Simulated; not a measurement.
For fcc Sr, revPBE (PAW) gives:

- equilibrium lattice constant a: 6.126 Å
- bulk modulus B0: 10.8 GPa
- cohesive energy: 1.45 eV/atom

Problem. What does Hartree–Fock (PAW) give for the same quantities?

Solution. 
- lattice constant a: 6.504 Å (goes up by 6.2 %)
- bulk modulus: 9.46 GPa (drops by 12 %)
- cohesive energy: 0.46 eV/atom (drops by 0.99 eV/atom)

For comparison: lattice constant a 6.045 Å (measured, low-temperature or extrapolated to 0 K; zero-point anharmonic expansion removed; as tabulated in Csonka et al. (2009), arXiv:0903.4037); bulk modulus 12.5 GPa (measured, corrected for temperature and zero-point phonon effects, our sources range from 12.0 to 12.5; as tabulated in Levämäki et al. (2014), arXiv:1402.3671); cohesive energy 1.73 eV/atom (measured, static lattice: zero-point vibration energy added; as tabulated in Mejia-Rodriguez and Trickey (2018), arXiv:1807.09216).

Changes are worked out from the printed values.

Unless a cell is named, each level is at its own relaxed cell (revPBE 57.49, Hartree–Fock 68.79 Å³/atom).

Caveats: the Hartree–Fock cell is over a tenth larger in volume than the measured one, in the same fcc phase; Hartree–Fock leaves out electron correlation, which matters for binding in metals. The program's density-functional and Hartree–Fock values are scalar-relativistic unless marked +SOC, with PAW data made under PBE.
